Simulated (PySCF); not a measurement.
**`CC(C)F`: ΔSCF against reference XPS values**

The experiment to reproduce (core binding energies): C 1s of C1/C3 290.97 eV [1]; C 1s of C2 293.15 eV [1]. Sources and the comparison follow the method.

Compound: C3H7F.
Cartesian coordinates in Å at the PBE0-D3(BJ)/def2-SVP level; atoms count from 1:
```xyz
11
C3H7F angstrom
C     -1.193   -0.443    0.213
C     -0.115    0.531   -0.205
C      1.286   -0.029   -0.105
F     -0.198    1.652    0.604
H     -1.027   -0.775    1.249
H     -1.194   -1.329   -0.440
H     -2.183    0.032    0.156
H     -0.305    0.873   -1.239
H      1.494   -0.355    0.926
H      1.410   -0.893   -0.774
H      2.026    0.735   -0.382
```

Computed with PySCF 2.14.0, delta-SCF UKS SCAN, pcX-2 on the ionised atom, pcseg-1 elsewhere, spin-free X2C. Binding energies are ΔSCF values: E(core-ionised, relaxed orbitals) − E(ground state) at a fixed geometry, referred to the vacuum level.

| atom | environment | level | this calculation (eV) | reference (eV) | difference (eV) | source |
| --- | --- | --- | --- | --- | --- | --- |
| C1/C3 | methyl carbon | C 1s | 290.93 | 290.97 | -0.04 | [1] |
| C2 | sp3 C–F carbon | C 1s | 293.02 | 293.15 | -0.13 | [1] |

[1] measured, gas; Wang, Chong, Molecules 2025, 30, 2887 (The role of exchange energy in modeling core-electron binding energies of strongly polar bonds) Note: vertical.

**Question.** How far is it from the measured entries?

**Answer.** Over the 2 different measured values (2 distinct lines) the mean signed difference is -0.09 eV, the mean unsigned one 0.09 eV and the largest 0.13 eV. The calculation is vertical and has no vibrational structure, and measured positions depend on the energy calibration.

**Question.** What does the calculation give for the levels without a reference value here?

**Answer.** F4 F 1s 692.05 eV.

Lowest listed C 1s: C1/C3, bonded to C and 3 H. Highest, 2.09 eV above it: C2, bonded to F, 2 C and H. Summing the Pauling electronegativity differences to the bonded atoms, each weighted by its formal bond order, gives -1.05 for the lowest site and +1.08 for the highest.

The first atom of each set that the bonding makes equivalent was ionised and stands for the set. Isolated species at its PBE0-D3(BJ)/def2-SVP geometry, gas phase.

The PySCF run behind this (11 atoms in its input) took 25 s on one thread (processor not recorded).
